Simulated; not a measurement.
# AlH₂O (doublet): one geometry, many settings at a displaced geometry (v2)

What do other methods and options give for AlH₂O (doublet) at this geometry, and how long do they take?

Method: the settings change from run to run; program: unnamed code, Gaussian basis.

36 further runs of the same task are left out: 16 for a known fault of the program, 7 that didn't finish, 13 set aside as unsound or not needed.

**1. The system**

The geometry is a PBE0/def2-TZVP stationary point (not a proven minimum) with its atoms shifted at random (size 0.100 Å).

4 atoms, charge 0, spin multiplicity 2.

Atoms are counted from 1 here; the program's logs count them from 0.

Bond lengths: Al1–O2 1.696 Å, Al1–H3 1.596 Å, O2–H4 0.893 Å. Angles: O2–Al1–H3 118.1°, Al1–O2–H4 125.5°.

**2. BCCD on ROHF/6-31G***

Input file in.yaml:

```yaml
crystal:
  periodic: [false, false, false]
  atoms:
    - {symbol: Al, position_ang: [0.060716, -0.079682, 0.629750]}
    - {symbol: O, position_ang: [-0.104158, 0.007913, -1.056350]}
    - {symbol: H, position_ang: [-0.027538, 1.277293, 1.466047]}
    - {symbol: H, position_ang: [0.055571, 0.730105, -1.555987]}
basis:
  gaussian: {orbitals: "6-31G*"}
magnetization: {spin_polarized: false, initial_magnetization: 1}
correlation: {method: bccd, electrons: outside_noble_gas}
accuracy: high
output: {forces: true}
```

Run with:

```sh
dft run in.yaml --threads 1 --pin off --events-out ev --progress --plain --max-ram 2393MiB
```

Log:

```text
Functional definition: HF
  name "HF"
  cite "Fock, Z. Phys. 61, 126 (1930) doi:10.1007/BF01340294"
  parent pbe
  exchange = exact_x
  correlation = 0
712 factors; integrals over basis functions are off by at most 3.5e-9 eV
mean field evaluation 1: about -8648.1874 eV, gradient 3.7e1 eV
mean field evaluation 2: about -8648.2110 eV, gradient 3.7e1 eV
mean field evaluation 4: about -8651.2017 eV, gradient 1.9e0 eV
mean field evaluation 8: about -8651.2569 eV, gradient 1.1e-1 eV
mean field evaluation 16: about -8648.1872 eV, gradient 3.7e1 eV
mean field evaluation 32: about -8648.1571 eV, gradient 1.6e-1 eV
mean field evaluation 64: about -8645.7262 eV, gradient 4.1e-1 eV
mean field -8651.25708349 eV, -317.9278337856 hartree, gradient 6.8e-8 eV, S^2 0.750000; 1 other end points of the search recorded, 0 dependent functions left out
mean field evaluation 96: about -8651.2853 eV, gradient 1.4e-1 eV
determinant -8651.25708349 eV, -317.9278337856 hartree, with singles and doubles -8657.61574193 eV, -318.1615101733 hartree
determinant -8648.15621890 eV, -317.8138791139 hartree, with singles and doubles -8654.82504035 eV, -318.0589537816 hartree
6 core orbitals not correlated: weight in the atoms' cores, before any rotation towards them, 1.000 or more for the frozen orbitals, at most 0.000 for the correlated occupied ones
reference -8651.25708349 eV, -317.9278337856 hartree; 6, 5 occupied and 26, 27 virtual orbitals, 712 factors
second order -5.95846929 eV of doubles, -0.01389919 eV of singles
cycle   1  -6.34610739 eV  change    1.3e-2 eV  update   9.6e-3
cycle   2  -6.34598726 eV  change    1.2e-4 eV  update   3.3e-3
cycle   3  -6.34632126 eV  change   -3.3e-4 eV  update   1.7e-3
cycle   4  -6.34534217 eV  change    9.8e-4 eV  update   7.7e-4
cycle   5  -6.34578877 eV  change   -4.5e-4 eV  update   3.6e-4
cycle   6  -6.34591686 eV  change   -1.3e-4 eV  update   1.4e-4
cycle   7  -6.34592752 eV  change   -1.1e-5 eV  update   4.9e-5
cycle   8  -6.34593965 eV  change   -1.2e-5 eV  update   1.7e-5
cycle   9  -6.34594183 eV  change   -2.2e-6 eV  update   5.5e-6
cycle  10  -6.34594054 eV  change    1.3e-6 eV  update   2.1e-6
cycle  11  -6.34594060 eV  change   -6.5e-8 eV  update   7.6e-7
cycle  12  -6.34594053 eV  change    7.3e-8 eV  update   3.2e-7
cycle  13  -6.34594042 eV  change    1.0e-7 eV  update   1.2e-7
cycle  14  -6.34594042 eV  change    3.4e-9 eV  update   6.3e-8
cycle  15  -6.34594044 eV  change   -2.4e-8 eV  update   3.2e-8
cycle  16  -6.34594018 eV  change    2.7e-7 eV  update   7.4e-8
cycle  17  -6.34594017 eV  change    8.2e-9 eV  update   2.3e-8
cycle  18  -6.34594017 eV  change    4.3e-9 eV  update   1.0e-8
cycle  19  -6.34594016 eV  change    6.1e-9 eV  update   4.6e-9
cycle  20  -6.34594016 eV  change   -1.3e-9 eV  update   2.4e-9
cycle  21  -6.34594016 eV  change  -2.6e-11 eV  update   1.1e-9
the calculation of the forces begins
Total energy: -8657.60302365 eV, -318.1610427851 hartree
Atom 0 at     0.060716    -0.079682     0.629750 Å, force    -0.081080    -0.338107     0.468884 eV/Å
Atom 1 at    -0.104158     0.007913    -1.056350 Å, force    -0.722282    -4.040470     2.191583 eV/Å
Atom 2 at    -0.027538     1.277293     1.466047 Å, force     0.057800     0.297557     0.189853 eV/Å
Atom 3 at     0.055571     0.730105    -1.555987 Å, force     0.745562     4.081020    -2.850321 eV/Å
Dipole moment:     0.112180     0.194494     0.017031 e Å
```

Wall time 8 s (1 thread of AMD EPYC, shared host).

From the report: correlation -6.3459 eV; largest double amplitude 0.03.

**3. BCCD/cc-pVDZ**

Edit in.yaml of step 2 so:

```diff
@@ -8,6 +8,6 @@
 basis:
-  gaussian: {orbitals: "6-31G*"}
+  gaussian: {orbitals: cc-pVDZ, point_charges: [{charge: 0.50, position_ang: [3.752, -0.722, -0.767]}]}
 magnetization: {spin_polarized: false, initial_magnetization: 1}
-correlation: {method: bccd, electrons: outside_noble_gas}
-accuracy: high
-output: {forces: true}
+hamiltonian: {xc: {name: PBE}}
+correlation: {method: bccd, electrons: valence}
+scf: {lower_state_search: off}
```

The command is unchanged.

Log:

```text
Functional definition: PBE
  name "PBE"
  cite "Perdew, Burke & Ernzerhof, Phys. Rev. Lett. 77, 3865 (1996) doi:10.1103/PhysRevLett.77.3865"
  parent pbe
  parameter kappa = 0.804
  parameter beta = 0.06672455060314922
  exchange = pbe_x(kappa = kappa, mu = beta*pi^2/3)
  correlation = pbe_c(beta = beta)
these checks for a lower state are left out or cut short: stability, starts, cluster_reference, orbital_swaps, neighbouring_geometries, increment
395 factors; integrals over basis functions are off by at most 1.1e-3 eV
mean field evaluation 1: about -8663.0024 eV, gradient 6.1e1 eV
mean field evaluation 2: about -8663.0004 eV, gradient 6.1e1 eV
mean field evaluation 4: about -8667.7907 eV, gradient 2.5e1 eV
mean field evaluation 8: about -8669.9984 eV, gradient 5.0e-1 eV
mean field evaluation 16: about -8669.9981 eV, gradient 7.1e-5 eV
mean field -8669.99810322 eV, -318.6165535577 hartree, gradient 9.2e-6 eV, S^2 0.750000; 0 other end points of the search recorded, 0 dependent functions left out
6 core orbitals not correlated: weight in the atoms' cores, before any rotation towards them, 1.000 or more for the frozen orbitals, at most 0.000 for the correlated occupied ones
reference -8651.27375296 eV, -317.9284463774 hartree; 6, 5 occupied and 30, 31 virtual orbitals, 395 factors
second order -6.88712812 eV of doubles, -0.36667023 eV of singles
cycle   1  -7.10763161 eV  change    1.4e-1 eV  update   8.7e-2
cycle   2  -7.29254610 eV  change   -1.8e-1 eV  update   4.0e-2
cycle   3  -7.36509235 eV  change   -7.3e-2 eV  update   9.9e-3
cycle   4  -7.37033125 eV  change   -5.2e-3 eV  update   3.1e-3
cycle   5  -7.37032332 eV  change    7.9e-6 eV  update   1.3e-3
cycle   6  -7.37027031 eV  change    5.3e-5 eV  update   4.5e-4
cycle   7  -7.37023862 eV  change    3.2e-5 eV  update   2.0e-4
cycle   8  -7.37026913 eV  change   -3.1e-5 eV  update   7.6e-5
cycle   9  -7.37028659 eV  change   -1.7e-5 eV  update   3.0e-5
cycle  10  -7.37028183 eV  change    4.8e-6 eV  update   1.3e-5
Total energy: -8658.64403479 eV, -318.1992992388 hartree
Checks for a lower state left out: stability, starts, cluster_reference, orbital_swaps, neighbouring_geometries, increment
```

Wall time 1.5 s (1 thread of AMD EPYC, shared host).

From the report: correlation -7.3703 eV; largest double amplitude 0.04.

**4. CCSD/cc-pVDZ**

Input file in.yaml:

```yaml
crystal:
  periodic: [false, false, false]
  atoms:
    - {symbol: Al, position_ang: [0.060716, -0.079682, 0.629750]}
    - {symbol: O, position_ang: [-0.104158, 0.007913, -1.056350]}
    - {symbol: H, position_ang: [-0.027538, 1.277293, 1.466047]}
    - {symbol: H, position_ang: [0.055571, 0.730105, -1.555987]}
basis:
  gaussian: {orbitals: cc-pVDZ}
magnetization: {spin_polarized: true, initial_magnetization: 1}
hamiltonian: {xc: {name: PBE0}}
correlation: {method: ccsd, electrons: all, diis_vectors: 2}
scf: {lower_state_search: off}
```

Same command.

Log:

```text
Functional definition: PBE0
  name "PBE0"
  cite "Adamo & Barone, J. Chem. Phys. 110, 6158 (1999) doi:10.1063/1.478522"
  cite "Perdew, Burke & Ernzerhof, Phys. Rev. Lett. 77, 3865 (1996) doi:10.1103/PhysRevLett.77.3865"
  parent pbe
  parameter a = 0.25
  parameter kappa = 0.804
  parameter beta = 0.06672455060314922
  exchange = (1 - a)*pbe_x(kappa = kappa, mu = beta*pi^2/3) + a*exact_x
  correlation = pbe_c(beta = beta)
these checks for a lower state are left out or cut short: stability, starts, cluster_reference, orbital_swaps, neighbouring_geometries, increment
395 factors; integrals over basis functions are off by at most 1.1e-3 eV
mean field evaluation 1: about -8665.5604 eV, gradient 3.7e1 eV
mean field evaluation 2: about -8665.6194 eV, gradient 3.7e1 eV
mean field evaluation 4: about -8670.5805 eV, gradient 4.6e0 eV
mean field evaluation 8: about -8670.7600 eV, gradient 1.6e-1 eV
mean field evaluation 16: about -8670.7605 eV, gradient 3.1e-4 eV
mean field -8670.76046293 eV, -318.6445697600 hartree, gradient 3.9e-6 eV, S^2 0.752896; 0 other end points of the search recorded, 0 dependent functions left out
reference -8651.63842822 eV, -317.9418479458 hartree; 12, 11 occupied and 30, 31 virtual orbitals, 395 factors
second order -6.93991284 eV of doubles, -0.21215211 eV of singles
cycle   1  -7.07077223 eV  change    7.7e-2 eV  update   7.7e-2
cycle   2  -7.25467826 eV  change   -1.8e-1 eV  update   3.0e-2
cycle   3  -7.32128737 eV  change   -6.7e-2 eV  update   9.7e-3
cycle   4  -7.32205200 eV  change   -7.6e-4 eV  update   2.7e-3
cycle   5  -7.32333009 eV  change   -1.3e-3 eV  update   1.2e-3
cycle   6  -7.32251047 eV  change    8.2e-4 eV  update   5.6e-4
cycle   7  -7.32203317 eV  change    4.8e-4 eV  update   2.8e-4
cycle   8  -7.32185568 eV  change    1.8e-4 eV  update   1.4e-4
cycle   9  -7.32173013 eV  change    1.3e-4 eV  update   7.3e-5
cycle  10  -7.32174021 eV  change   -1.0e-5 eV  update   3.6e-5
cycle  11  -7.32173161 eV  change    8.6e-6 eV  update   2.0e-5
Total energy: -8658.96015983 eV, -318.2109166198 hartree
Checks for a lower state left out: stability, starts, cluster_reference, orbital_swaps, neighbouring_geometries, increment
```

Wall time 3.3 s (1 thread of AMD EPYC, shared host).

From the report: ⟨S²⟩ of the determinant 0.753 (pure doublet: 0.75); correlation -7.3217 eV; T1 0.009; largest double amplitude 0.04. The orbitals are Kohn-Sham ones, so correlation energy and T1 don't compare with those on Hartree-Fock orbitals.

**5. CISD/pcseg-2**

Input file in.yaml:

```yaml
crystal:
  periodic: [false, false, false]
  atoms:
    - {symbol: Al, position_ang: [0.060716, -0.079682, 0.629750]}
    - {symbol: O, position_ang: [-0.104158, 0.007913, -1.056350]}
    - {symbol: H, position_ang: [-0.027538, 1.277293, 1.466047]}
    - {symbol: H, position_ang: [0.055571, 0.730105, -1.555987]}
basis:
  gaussian: {orbitals: pcseg-2}
magnetization: {spin_polarized: false, initial_magnetization: 1}
correlation: {active_space: {ras: {orbitals: [5, 1, 80], electrons: 11, max_holes: 2, max_particles: 2}, fixed_orbitals: true}}
```

Same command.

Log:

```text
Functional definition: HF
  name "HF"
  cite "Fock, Z. Phys. 61, 126 (1930) doi:10.1007/BF01340294"
  parent pbe
  exchange = exact_x
  correlation = 0
559 factors; integrals over basis functions are off by at most 1.3e-3 eV
mean field evaluation 1: about -8649.3337 eV, gradient 4.1e1 eV
mean field evaluation 2: about -8649.3364 eV, gradient 4.1e1 eV
mean field evaluation 4: about -8652.9338 eV, gradient 2.3e0 eV
mean field evaluation 8: about -8653.0017 eV, gradient 1.3e-1 eV
mean field -8653.00190392 eV, -317.9919547538 hartree, gradient 2.2e-6 eV, S^2 0.750000; 0 other end points of the search recorded, 0 dependent functions left out
reference -8653.00190392 eV, -317.9919547538 hartree; 12, 11 occupied and 80, 81 virtual orbitals, 559 factors
state -8660.91333499 eV, -318.2826944829 hartree
Total energy: -8660.91333499 eV, -318.2826944829 hartree
```

Run time: 53 s. Hardware: 1 thread of AMD EPYC, shared host; peak memory 0.61 GiB.

From the report: 418,086 determinants.

**6. The runs in one table**

| level | correlated | functions | energy (eV) | time |
| --- | --- | --- | --- | --- |
| BCCD on ROHF/6-31G* | outside noble gas | 38 | -8657.6030 | 8 s |
| BCCD/cc-pVDZ (beside a point charge, on PBE orbitals) | valence | 42 | -8658.6440 | 1.5 s |
| CCSD/cc-pVDZ (on PBE0 orbitals) | all | 42 | -8658.9602 | 3.3 s |
| CISD/pcseg-2 | valence | 92 | -8660.9133 | 53 s |

**7. Results**

| quantity | value |
| --- | --- |
| runs | 4 |
| quickest | BCCD/cc-pVDZ (beside a point charge, on PBE orbitals), 1.5 s |
| slowest | CISD/pcseg-2, 53 s |

What this shows: Total energies in different bases, with other cores or another treatment of relativity can't be set against each other. CISD/pcseg-2 took 36 times as long as BCCD/cc-pVDZ (beside a point charge, on PBE orbitals); the jobs differ in more than the method.
